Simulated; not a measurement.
**BP+ (quartet): PBE, BLYP, r2SCAN, B97M-V, PBE0, B3LYP, wB97M-V, B2PLYP over vertical gaps between states, def2-QZVPP**

Aim: run BP+ (quartet) with these functionals over vertical gaps between states, and hold them against the top wave-function level at the same points.

The runs use an electronic-structure code, Gaussian basis; def2-QZVPP, all electrons in the functionals, frozen cores in the correlation of double hybrids and RPA.

Plan: PBE, BLYP, r2SCAN, B97M-V, PBE0, B3LYP, wB97M-V, B2PLYP, at charge 1, quartet; charge 1, doublet; charge 1, sextet.

### Step 1. The system

The geometry is a PBE0/def2-TZVP stationary point (not a proven minimum).

2 atoms, charge 1, spin multiplicity 4.

Atoms are counted from 1 here; the program's logs count them from 0.

Bond lengths: B1–P2 1.846 Å.

No dispersion term is added; B97M-V, wB97M-V hold VV10 nonlocal correlation. B3LYP takes the VWN-RPA correlation.

The geometry shown and the zero of energy belong to the point charge 1, quartet. The yardstick, UCCSD(T), and other wave-function levels (R restricted, U unrestricted, valence and pair active spaces) come from earlier runs.

### Step 2. PBE, charge 1, quartet

Contents of in.yaml:

```yaml
crystal:
  periodic: [false, false, false]
  atoms:
    - {symbol: B, position_ang: [0.000000, 0.000000, 0.000000]}
    - {symbol: P, position_ang: [0.000000, 0.000000, 1.846300]}
basis:
  gaussian: {orbitals: "def2-QZVPP.json"}
total_charge: 1
magnetization: {spin_polarized: true, initial_magnetization: 3}
hamiltonian: {xc: {name: PBE}}
output: {orbitals: {seedname: orbitals}}
```

Launch:

```
$ dft run in.yaml --threads 1 --pin off --events-out ev --progress --plain --max-ram 2393MiB
```

What it wrote:

```text
Functional definition: PBE
  name "PBE"
  cite "Perdew, Burke & Ernzerhof, Phys. Rev. Lett. 77, 3865 (1996) doi:10.1103/PhysRevLett.77.3865"
  parent pbe
  parameter kappa = 0.804
  parameter beta = 0.06672455060314922
  exchange = pbe_x(kappa = kappa, mu = beta*pi^2/3)
  correlation = pbe_c(beta = beta)
535 factors; their error is unknown
mean field evaluation 1: about -9944.9106 eV, gradient 1.6e1 eV
mean field evaluation 2: about -9945.2348 eV, gradient 1.5e1 eV
mean field evaluation 4: about -9946.4783 eV, gradient 2.0e0 eV
mean field evaluation 8: about -9946.5040 eV, gradient 1.5e-2 eV
mean field -9946.50400910 eV, -365.5272803517 hartree, gradient 7.2e-5 eV, S^2 3.752970; 0 other end points of the search recorded, 0 dependent functions left out
reference -9946.50404940 eV, -365.5272818327 hartree; 11, 8 occupied and 116, 119 virtual orbitals, 535 factors
Total energy: -9946.50404940 eV, -365.5272818327 hartree
```

It took 1.7 s on 1 thread of Arm Neoverse V2, shared host.

From the report: ⟨S²⟩ of the determinant 3.753 (pure quartet: 3.75).

### Step 3. PBE, charge 1, doublet

in.yaml: that of step 2 with these lines changed.

```diff
@@ -8,3 +8,3 @@
 total_charge: 1
-magnetization: {spin_polarized: true, initial_magnetization: 3}
+magnetization: {spin_polarized: true, initial_magnetization: 1}
 hamiltonian: {xc: {name: PBE}}
```

The command is unchanged.

What it wrote:

```text
Functional definition: PBE
  name "PBE"
  cite "Perdew, Burke & Ernzerhof, Phys. Rev. Lett. 77, 3865 (1996) doi:10.1103/PhysRevLett.77.3865"
  parent pbe
  parameter kappa = 0.804
  parameter beta = 0.06672455060314922
  exchange = pbe_x(kappa = kappa, mu = beta*pi^2/3)
  correlation = pbe_c(beta = beta)
535 factors; their error is unknown
mean field evaluation 1: about -9941.6648 eV, gradient 2.3e1 eV
mean field evaluation 2: about -9930.0210 eV, gradient 4.1e1 eV
mean field evaluation 4: about -9944.8163 eV, gradient 1.0e1 eV
mean field evaluation 8: about -9945.1979 eV, gradient 6.0e0 eV
mean field evaluation 16: about -9946.1558 eV, gradient 9.0e-1 eV
mean field evaluation 32: about -9945.9050 eV, gradient 5.4e0 eV
mean field evaluation 64: about -9946.0717 eV, gradient 2.8e-1 eV
mean field -9946.17463560 eV, -365.5151760990 hartree, gradient 3.6e-6 eV, S^2 1.761995; 8 other end points of the search recorded, 0 dependent functions left out
reference -9946.17467353 eV, -365.5151774931 hartree; 10, 9 occupied and 117, 118 virtual orbitals, 535 factors
Total energy: -9946.17467353 eV, -365.5151774931 hartree
```

It took 9 s on 1 thread of Arm Neoverse V2, shared host.

From the report: ⟨S²⟩ of the determinant 1.762 (pure doublet: 0.75). The determinant is far from a pure spin state, so its energy mixes those of several spin states (harmless only where they are near-degenerate, as at dissociation).

From charge 1, quartet: +7.6 kcal/mol.

### Step 4. PBE, charge 1, sextet

in.yaml: that of step 3 with these lines changed.

```diff
@@ -8,3 +8,3 @@
 total_charge: 1
-magnetization: {spin_polarized: true, initial_magnetization: 1}
+magnetization: {spin_polarized: true, initial_magnetization: 5}
 hamiltonian: {xc: {name: PBE}}
```

The command is unchanged.

What it wrote:

```text
Functional definition: PBE
  name "PBE"
  cite "Perdew, Burke & Ernzerhof, Phys. Rev. Lett. 77, 3865 (1996) doi:10.1103/PhysRevLett.77.3865"
  parent pbe
  parameter kappa = 0.804
  parameter beta = 0.06672455060314922
  exchange = pbe_x(kappa = kappa, mu = beta*pi^2/3)
  correlation = pbe_c(beta = beta)
535 factors; their error is unknown
mean field evaluation 1: about -9939.0286 eV, gradient 2.0e1 eV
mean field evaluation 2: about -9935.6707 eV, gradient 2.9e1 eV
mean field evaluation 4: about -9941.4564 eV, gradient 1.4e0 eV
mean field evaluation 8: about -9941.4626 eV, gradient 2.4e-2 eV
mean field evaluation 16: about -9941.4252 eV, gradient 2.5e0 eV
mean field -9941.46262530 eV, -365.3420129144 hartree, gradient 9.9e-6 eV, S^2 8.750815; 1 other end points of the search recorded, 0 dependent functions left out
reference -9941.46267050 eV, -365.3420145754 hartree; 12, 7 occupied and 115, 120 virtual orbitals, 535 factors
Total energy: -9941.46267050 eV, -365.3420145754 hartree
```

Run time: 2.1 s. Hardware: 1 thread of Arm Neoverse V2, shared host.

From the report: ⟨S²⟩ of the determinant 8.751 (pure sextet: 8.75).

From charge 1, quartet: +116.3 kcal/mol.

### Step 5. BLYP, charge 1, quartet

in.yaml: that of step 4 with these lines changed.

```diff
@@ -8,4 +8,3 @@
 total_charge: 1
-magnetization: {spin_polarized: true, initial_magnetization: 5}
-hamiltonian: {xc: {name: PBE}}
-output: {orbitals: {seedname: orbitals}}
+magnetization: {spin_polarized: true, initial_magnetization: 3}
+hamiltonian: {xc: {name: BLYP}}
```

The command is unchanged.

What it wrote:

```text
Functional definition: BLYP
  name "BLYP"
  cite "Becke, Phys. Rev. A 38, 3098 (1988) doi:10.1103/PhysRevA.38.3098"
  cite "Lee, Yang & Parr, Phys. Rev. B 37, 785 (1988) doi:10.1103/PhysRevB.37.785"
  parameter beta = 0.0042
  parameter a = 0.04918
  parameter b = 0.132
  parameter c = 0.2533
  parameter d = 0.349
  exchange = b88_x(beta = beta)
  correlation = lyp_c(a = a, b = b, c = c, d = d)
535 factors; their error is unknown
mean field evaluation 1: about -9950.1963 eV, gradient 1.7e1 eV
mean field evaluation 2: about -9950.4783 eV, gradient 1.6e1 eV
mean field evaluation 4: about -9951.9080 eV, gradient 2.0e0 eV
mean field evaluation 8: about -9951.9336 eV, gradient 1.4e-2 eV
mean field -9951.93359388 eV, -365.7268139121 hartree, gradient 5.9e-5 eV, S^2 3.752350; 0 other end points of the search recorded, 0 dependent functions left out
reference -9951.93385631 eV, -365.7268235564 hartree; 11, 8 occupied and 116, 119 virtual orbitals, 535 factors
Total energy: -9951.93385631 eV, -365.7268235564 hartree
```

Wall time 1.8 s (1 thread of Arm Neoverse V2, shared host).

From the report: ⟨S²⟩ of the determinant 3.752 (pure quartet: 3.75).

### Step 6. BLYP, charge 1, doublet

in.yaml: that of step 5 with these lines changed.

```diff
@@ -8,3 +8,3 @@
 total_charge: 1
-magnetization: {spin_polarized: true, initial_magnetization: 3}
+magnetization: {spin_polarized: true, initial_magnetization: 1}
 hamiltonian: {xc: {name: BLYP}}
```

Same command.

What it wrote, cut to the lines that bear on the results:

```text
Functional definition: BLYP
  name "BLYP"
  cite "Becke, Phys. Rev. A 38, 3098 (1988) doi:10.1103/PhysRevA.38.3098"
  cite "Lee, Yang & Parr, Phys. Rev. B 37, 785 (1988) doi:10.1103/PhysRevB.37.785"
[...]
535 factors; their error is unknown
[...]
mean field -9951.66583914 eV, -365.7169741072 hartree, gradient 3.1e-6 eV, S^2 1.759291; 7 other end points of the search recorded, 0 dependent functions left out
reference -9951.66610084 eV, -365.7169837244 hartree; 10, 9 occupied and 117, 118 virtual orbitals, 535 factors
Total energy: -9951.66610084 eV, -365.7169837244 hartree
```

Run time: 11 s. Hardware: 1 thread of Arm Neoverse V2, shared host.

From the report: ⟨S²⟩ of the determinant 1.759 (pure doublet: 0.75). The determinant is far from a pure spin state, so its energy mixes those of several spin states (harmless only where they are near-degenerate, as at dissociation).

From charge 1, quartet: +6.2 kcal/mol.

### Step 7. BLYP, charge 1, sextet

in.yaml: that of step 6 with these lines changed.

```diff
@@ -8,3 +8,3 @@
 total_charge: 1
-magnetization: {spin_polarized: true, initial_magnetization: 1}
+magnetization: {spin_polarized: true, initial_magnetization: 5}
 hamiltonian: {xc: {name: BLYP}}
```

Same command.

What it wrote:

```text
Functional definition: BLYP
  name "BLYP"
  cite "Becke, Phys. Rev. A 38, 3098 (1988) doi:10.1103/PhysRevA.38.3098"
  cite "Lee, Yang & Parr, Phys. Rev. B 37, 785 (1988) doi:10.1103/PhysRevB.37.785"
  parameter beta = 0.0042
  parameter a = 0.04918
  parameter b = 0.132
  parameter c = 0.2533
  parameter d = 0.349
  exchange = b88_x(beta = beta)
  correlation = lyp_c(a = a, b = b, c = c, d = d)
535 factors; their error is unknown
mean field evaluation 1: about -9943.9434 eV, gradient 2.0e1 eV
mean field evaluation 2: about -9940.3802 eV, gradient 2.9e1 eV
mean field evaluation 4: about -9946.5582 eV, gradient 1.4e0 eV
mean field evaluation 8: about -9946.5645 eV, gradient 1.7e-2 eV
mean field evaluation 16: about -9946.5082 eV, gradient 3.0e0 eV
mean field -9946.56448336 eV, -365.5295027400 hartree, gradient 6.6e-6 eV, S^2 8.750791; 1 other end points of the search recorded, 0 dependent functions left out
reference -9946.56475203 eV, -365.5295126132 hartree; 12, 7 occupied and 115, 120 virtual orbitals, 535 factors
Total energy: -9946.56475203 eV, -365.5295126132 hartree
```

It took 2.4 s on 1 thread of Arm Neoverse V2, shared host.

From the report: ⟨S²⟩ of the determinant 8.751 (pure sextet: 8.75).

From charge 1, quartet: +123.8 kcal/mol.

### Step 8. r2SCAN, charge 1, quartet

in.yaml: that of step 7 with these lines changed.

```diff
@@ -8,3 +8,3 @@
 total_charge: 1
-magnetization: {spin_polarized: true, initial_magnetization: 5}
-hamiltonian: {xc: {name: BLYP}}
+magnetization: {spin_polarized: true, initial_magnetization: 3}
+hamiltonian: {xc: {name: r2SCAN}}
```

The command is unchanged.

What it wrote:

```text
Functional definition: r2SCAN
  name "r2SCAN"
  cite "Furness, Kaplan, Ning, Perdew & Sun, J. Phys. Chem. Lett. 11, 8208 (2020) doi:10.1021/acs.jpclett.0c02405"
  cite "Furness, Kaplan, Ning, Perdew & Sun, J. Phys. Chem. Lett. 11, 9248 (2020) doi:10.1021/acs.jpclett.0c03077"
  parent r2scan
  parameter k0 = 0.174
  parameter k1 = 0.065
  parameter a1 = 4.9479
  exchange = r2scan_x(k0 = k0, k1 = k1, a1 = a1)
  correlation = r2scan_c
535 factors; their error is unknown
mean field evaluation 1: about -9949.4927 eV, gradient 1.5e1 eV
mean field evaluation 2: about -9950.1309 eV, gradient 1.1e1 eV
mean field evaluation 4: about -9950.7076 eV, gradient 2.2e0 eV
mean field evaluation 8: about -9950.7428 eV, gradient 2.5e-2 eV
mean field evaluation 16: about -9950.7428 eV, gradient 7.0e-5 eV
mean field -9950.74276844 eV, -365.6830518846 hartree, gradient 7.0e-5 eV, S^2 3.756156; 0 other end points of the search recorded, 0 dependent functions left out
reference -9950.74278244 eV, -365.6830523990 hartree; 11, 8 occupied and 116, 119 virtual orbitals, 535 factors
Total energy: -9950.74278244 eV, -365.6830523990 hartree
```

Wall time 3.4 s (1 thread of Arm Neoverse V2, shared host).

From the report: ⟨S²⟩ of the determinant 3.756 (pure quartet: 3.75).

### Step 9. r2SCAN, charge 1, doublet

in.yaml: that of step 8 with these lines changed.

```diff
@@ -8,3 +8,3 @@
 total_charge: 1
-magnetization: {spin_polarized: true, initial_magnetization: 3}
+magnetization: {spin_polarized: true, initial_magnetization: 1}
 hamiltonian: {xc: {name: r2SCAN}}
```

The command is unchanged.

What it wrote, cut to the lines that bear on the results:

```text
Functional definition: r2SCAN
  name "r2SCAN"
  cite "Furness, Kaplan, Ning, Perdew & Sun, J. Phys. Chem. Lett. 11, 8208 (2020) doi:10.1021/acs.jpclett.0c02405"
  cite "Furness, Kaplan, Ning, Perdew & Sun, J. Phys. Chem. Lett. 11, 9248 (2020) doi:10.1021/acs.jpclett.0c03077"
  parent r2scan
[...]
535 factors; their error is unknown
[...]
mean field -9950.43217706 eV, -365.6716378617 hartree, gradient 9.2e-7 eV, S^2 1.774344; 8 other end points of the search recorded, 0 dependent functions left out
reference -9950.43219088 eV, -365.6716383697 hartree; 10, 9 occupied and 117, 118 virtual orbitals, 535 factors
Total energy: -9950.43219088 eV, -365.6716383697 hartree
```

It took 21 s on 1 thread of Arm Neoverse V2, shared host.

From the report: ⟨S²⟩ of the determinant 1.774 (pure doublet: 0.75). The determinant is far from a pure spin state, so its energy mixes those of several spin states (harmless only where they are near-degenerate, as at dissociation).

From charge 1, quartet: +7.2 kcal/mol.

### Step 10. r2SCAN, charge 1, sextet

in.yaml: that of step 9 with these lines changed.

```diff
@@ -8,3 +8,3 @@
 total_charge: 1
-magnetization: {spin_polarized: true, initial_magnetization: 1}
+magnetization: {spin_polarized: true, initial_magnetization: 5}
 hamiltonian: {xc: {name: r2SCAN}}
```

The command is unchanged.

What it wrote:

```text
Functional definition: r2SCAN
  name "r2SCAN"
  cite "Furness, Kaplan, Ning, Perdew & Sun, J. Phys. Chem. Lett. 11, 8208 (2020) doi:10.1021/acs.jpclett.0c02405"
  cite "Furness, Kaplan, Ning, Perdew & Sun, J. Phys. Chem. Lett. 11, 9248 (2020) doi:10.1021/acs.jpclett.0c03077"
  parent r2scan
  parameter k0 = 0.174
  parameter k1 = 0.065
  parameter a1 = 4.9479
  exchange = r2scan_x(k0 = k0, k1 = k1, a1 = a1)
  correlation = r2scan_c
535 factors; their error is unknown
mean field evaluation 1: about -9944.1451 eV, gradient 1.8e1 eV
mean field evaluation 2: about -9942.8165 eV, gradient 2.2e1 eV
mean field evaluation 4: about -9946.0606 eV, gradient 1.0e0 eV
mean field evaluation 8: about -9946.0619 eV, gradient 3.6e-2 eV
mean field evaluation 16: about -9945.9388 eV, gradient 4.3e0 eV
mean field evaluation 32: about -9945.9388 eV, gradient 4.3e0 eV
mean field -9946.06195534 eV, -365.5110351757 hartree, gradient 8.1e-5 eV, S^2 8.751580; 4 other end points of the search recorded, 0 dependent functions left out
reference -9946.06197133 eV, -365.5110357635 hartree; 12, 7 occupied and 115, 120 virtual orbitals, 535 factors
Total energy: -9946.06197133 eV, -365.5110357635 hartree
```

It took 6 s on 1 thread of Arm Neoverse V2, shared host.

From the report: ⟨S²⟩ of the determinant 8.752 (pure sextet: 8.75).

From charge 1, quartet: +107.9 kcal/mol.

### Step 11. B97M-V, charge 1, quartet

in.yaml: that of step 10 with these lines changed.

```diff
@@ -8,3 +8,3 @@
 total_charge: 1
-magnetization: {spin_polarized: true, initial_magnetization: 5}
-hamiltonian: {xc: {name: r2SCAN}}
+magnetization: {spin_polarized: true, initial_magnetization: 3}
+hamiltonian: {xc: {name: B97M-V}}
```

Same command.

What it wrote, cut to the lines that bear on the results:

```text
Functional definition: B97M-V
  name "B97M-V"
  cite "Mardirossian & Head-Gordon, J. Chem. Phys. 142, 074111 (2015) doi:10.1063/1.4907719"
  cite "Becke, J. Chem. Phys. 107, 8554 (1997) doi:10.1063/1.475007"
  cite "Vydrov & Van Voorhis, J. Chem. Phys. 133, 244103 (2010) doi:10.1063/1.3521275"
  # Of w^i u^j: cxij and so on, Table III.
[...]
  gx(w, u) = cx00 + cx01*u + cx02*u^2 + (cx10 + cx11*u)*w
  gss(w, u) = css00 + css02*u^2 + css10*w + (css32*w^3 + css42*w^4)*u^2
  gos(w, u) = cos00 + cos01*u + cos03*u^3 + cos10*w + cos32*w^3*u^2
[...]
      + integral(e_c_pw_mod_opposite_spin*gos(b97_w_opposite, b97_u_opposite)) + vv10(b, c)
535 factors; their error is unknown
[...]
mean field -9949.80029309 eV, -365.6484165543 hartree, gradient 2.4e-5 eV, S^2 3.755260; 0 other end points of the search recorded, 0 dependent functions left out
reference -9949.80034949 eV, -365.6484186269 hartree; 11, 8 occupied and 116, 119 virtual orbitals, 535 factors
Total energy: -9949.80034949 eV, -365.6484186269 hartree
```

Wall time 5.5 s (1 thread of Arm Neoverse V2, shared host).

From the report: ⟨S²⟩ of the determinant 3.755 (pure quartet: 3.75).

### Step 12. B97M-V, charge 1, doublet

in.yaml: that of step 11 with these lines changed.

```diff
@@ -8,3 +8,3 @@
 total_charge: 1
-magnetization: {spin_polarized: true, initial_magnetization: 3}
+magnetization: {spin_polarized: true, initial_magnetization: 1}
 hamiltonian: {xc: {name: B97M-V}}
```

The command is unchanged.

What it wrote, cut to the lines that bear on the results:

```text
Functional definition: B97M-V
  name "B97M-V"
  cite "Mardirossian & Head-Gordon, J. Chem. Phys. 142, 074111 (2015) doi:10.1063/1.4907719"
  cite "Becke, J. Chem. Phys. 107, 8554 (1997) doi:10.1063/1.475007"
  cite "Vydrov & Van Voorhis, J. Chem. Phys. 133, 244103 (2010) doi:10.1063/1.3521275"
  # Of w^i u^j: cxij and so on, Table III.
[...]
  gx(w, u) = cx00 + cx01*u + cx02*u^2 + (cx10 + cx11*u)*w
  gss(w, u) = css00 + css02*u^2 + css10*w + (css32*w^3 + css42*w^4)*u^2
  gos(w, u) = cos00 + cos01*u + cos03*u^3 + cos10*w + cos32*w^3*u^2
[...]
      + integral(e_c_pw_mod_opposite_spin*gos(b97_w_opposite, b97_u_opposite)) + vv10(b, c)
535 factors; their error is unknown
[...]
mean field -9949.34618001 eV, -365.6317282064 hartree, gradient 1.2e-5 eV, S^2 1.762534; 7 other end points of the search recorded, 0 dependent functions left out
reference -9949.34623328 eV, -365.6317301641 hartree; 10, 9 occupied and 117, 118 virtual orbitals, 535 factors
Total energy: -9949.34623328 eV, -365.6317301641 hartree
```

It took 38 s on 1 thread of Arm Neoverse V2, shared host; peak memory 0.27 GiB.

From the report: ⟨S²⟩ of the determinant 1.763 (pure doublet: 0.75). The determinant is far from a pure spin state, so its energy mixes those of several spin states (harmless only where they are near-degenerate, as at dissociation).

From charge 1, quartet: +10.5 kcal/mol.

### Step 13. B97M-V, charge 1, sextet

in.yaml: that of step 12 with these lines changed.

```diff
@@ -8,3 +8,3 @@
 total_charge: 1
-magnetization: {spin_polarized: true, initial_magnetization: 1}
+magnetization: {spin_polarized: true, initial_magnetization: 5}
 hamiltonian: {xc: {name: B97M-V}}
```

The command is unchanged.

What it wrote, cut to the lines that bear on the results:

```text
Functional definition: B97M-V
  name "B97M-V"
  cite "Mardirossian & Head-Gordon, J. Chem. Phys. 142, 074111 (2015) doi:10.1063/1.4907719"
  cite "Becke, J. Chem. Phys. 107, 8554 (1997) doi:10.1063/1.475007"
  cite "Vydrov & Van Voorhis, J. Chem. Phys. 133, 244103 (2010) doi:10.1063/1.3521275"
  # Of w^i u^j: cxij and so on, Table III.
[...]
  gx(w, u) = cx00 + cx01*u + cx02*u^2 + (cx10 + cx11*u)*w
  gss(w, u) = css00 + css02*u^2 + css10*w + (css32*w^3 + css42*w^4)*u^2
  gos(w, u) = cos00 + cos01*u + cos03*u^3 + cos10*w + cos32*w^3*u^2
[...]
      + integral(e_c_pw_mod_opposite_spin*gos(b97_w_opposite, b97_u_opposite)) + vv10(b, c)
535 factors; their error is unknown
[...]
mean field -9944.60882727 eV, -365.4576337041 hartree, gradient 7.3e-6 eV, S^2 8.751750; 1 other end points of the search recorded, 0 dependent functions left out
reference -9944.60889024 eV, -365.4576360182 hartree; 12, 7 occupied and 115, 120 virtual orbitals, 535 factors
Total energy: -9944.60889024 eV, -365.4576360182 hartree
```

Wall time 7.5 s (1 thread of Arm Neoverse V2, shared host).

From the report: ⟨S²⟩ of the determinant 8.752 (pure sextet: 8.75).

From charge 1, quartet: +119.7 kcal/mol.

### Step 14. PBE0, charge 1, quartet

in.yaml: that of step 13 with these lines changed.

```diff
@@ -8,3 +8,4 @@
 total_charge: 1
-magnetization: {spin_polarized: true, initial_magnetization: 5}
-hamiltonian: {xc: {name: B97M-V}}
+magnetization: {spin_polarized: true, initial_magnetization: 3}
+hamiltonian: {xc: {name: PBE0}}
+output: {orbitals: {seedname: orbitals}}
```

Same command.

What it wrote:

```text
Functional definition: PBE0
  name "PBE0"
  cite "Adamo & Barone, J. Chem. Phys. 110, 6158 (1999) doi:10.1063/1.478522"
  cite "Perdew, Burke & Ernzerhof, Phys. Rev. Lett. 77, 3865 (1996) doi:10.1103/PhysRevLett.77.3865"
  parent pbe
  parameter a = 0.25
  parameter kappa = 0.804
  parameter beta = 0.06672455060314922
  exchange = (1 - a)*pbe_x(kappa = kappa, mu = beta*pi^2/3) + a*exact_x
  correlation = pbe_c(beta = beta)
567 factors; their error is unknown
mean field evaluation 1: about -9946.3536 eV, gradient 1.3e1 eV
mean field evaluation 2: about -9947.0675 eV, gradient 7.9e0 eV
mean field evaluation 4: about -9947.3153 eV, gradient 4.2e-1 eV
mean field evaluation 8: about -9947.3337 eV, gradient 2.7e-2 eV
mean field -9947.33374512 eV, -365.5577725882 hartree, gradient 3.4e-5 eV, S^2 3.754095; 0 other end points of the search recorded, 0 dependent functions left out
reference -9947.33377478 eV, -365.5577736780 hartree; 11, 8 occupied and 116, 119 virtual orbitals, 567 factors
Total energy: -9947.33377478 eV, -365.5577736780 hartree
```

It took 1.9 s on 1 thread of Arm Neoverse V2, shared host.

From the report: ⟨S²⟩ of the determinant 3.754 (pure quartet: 3.75).

### Step 15. PBE0, charge 1, doublet

in.yaml: that of step 14 with these lines changed.

```diff
@@ -8,3 +8,3 @@
 total_charge: 1
-magnetization: {spin_polarized: true, initial_magnetization: 3}
+magnetization: {spin_polarized: true, initial_magnetization: 1}
 hamiltonian: {xc: {name: PBE0}}
```

Same command.

What it wrote, cut to the lines that bear on the results:

```text
Functional definition: PBE0
  name "PBE0"
  cite "Adamo & Barone, J. Chem. Phys. 110, 6158 (1999) doi:10.1063/1.478522"
  cite "Perdew, Burke & Ernzerhof, Phys. Rev. Lett. 77, 3865 (1996) doi:10.1103/PhysRevLett.77.3865"
  parent pbe
[...]
567 factors; their error is unknown
[...]
mean field -9947.03614229 eV, -365.5468358859 hartree, gradient 4.7e-6 eV, S^2 1.767119; 4 other end points of the search recorded, 0 dependent functions left out
reference -9947.03617046 eV, -365.5468369211 hartree; 10, 9 occupied and 117, 118 virtual orbitals, 567 factors
Total energy: -9947.03617046 eV, -365.5468369211 hartree
```

It took 11 s on 1 thread of Arm Neoverse V2, shared host.

From the report: ⟨S²⟩ of the determinant 1.767 (pure doublet: 0.75). The determinant is far from a pure spin state, so its energy mixes those of several spin states (harmless only where they are near-degenerate, as at dissociation).

From charge 1, quartet: +6.9 kcal/mol.

(Continued in part 2 of 2.)
